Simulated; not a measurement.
Relaxed-ion elastic tensor of InAs (zinc blende, F-43m) in GPa (Voigt order), plane-wave PAW PBEsol; density 5.59 g/cm³, 28.20 Å³ per atom.

```
78.6  44.1  44.1   0.0   0.0   0.0
44.1  78.6  44.1   0.0   0.0   0.0
44.1  44.1  78.6   0.0   0.0   0.0
 0.0   0.0   0.0  35.6   0.0   0.0
 0.0   0.0   0.0   0.0  35.6   0.0
 0.0   0.0   0.0   0.0   0.0  35.6
```

**Question.** Is the crystal mechanically stable?

**Answer.** Yes: the smallest eigenvalue of C is 34.5 GPa.

**Question.** Work out the Voigt, Reuss and Hill averages.

**Answer.** K_V = 55.6, K_R = 55.6, K_H = 55.6; G_V = 28.3, G_R = 25.0, G_H = 26.6 GPa.

**Question.** Give Young's modulus, Poisson's ratio, Pugh's ratio and the universal anisotropy index.

**Answer.** E = 9KG/(3K + G) = 68.9 GPa; ν = 0.29; K/G = 2.09 (ductile by the Pugh limit of 1.75); A_U = 5G_V/G_R + K_V/K_R − 6 = 0.66.

**Question.** Estimate the sound speeds and the Debye temperature.

**Answer.** v_l = √((K + 4G/3)/ρ) = 4040 m/s, v_t = √(G/ρ) = 2180 m/s, mean 2440 m/s; Θ = (h/k)(3n/4πV)^(1/3) v_m = 238 K.

**Question.** Give the Zener ratio and Young's modulus along [100], [110] and [111].

**Answer.** A = 2C44/(C11 − C12) = 2.06; 1/E = S11 − 2(S11 − S12 − S44/2)Γ with Γ = 0, 1/4, 1/3 gives 46.9, 72.2, 88.0 GPa.

**Question.** Solve the Christoffel equation for the three sound speeds along [100], [110], [111].

**Answer.** Eigenvalues of C_ijkl n_j n_l equal ρv². In km/s, slowest first: [100] 2.52, 2.52, 3.75; [110] 1.76, 2.52, 4.17; [111] 2.05, 2.05, 4.30.

Symmetry was held in the PBEsol relaxation; of distortions, only those at the zone centre were tested. The measured gap is 0.44 eV (E0, Γ; static lattice; as given in arXiv:2302.06325), which this level misses. As this level gives no gap, shear constants depend on the k-mesh and smearing (Fermi–Dirac, 0.1 eV here).

Potentials: the earlier of the program's two PAW sets. The files were generated under PBE; for other functionals the program regenerates the frozen cores, and for LDA and PBEsol the local potential too.
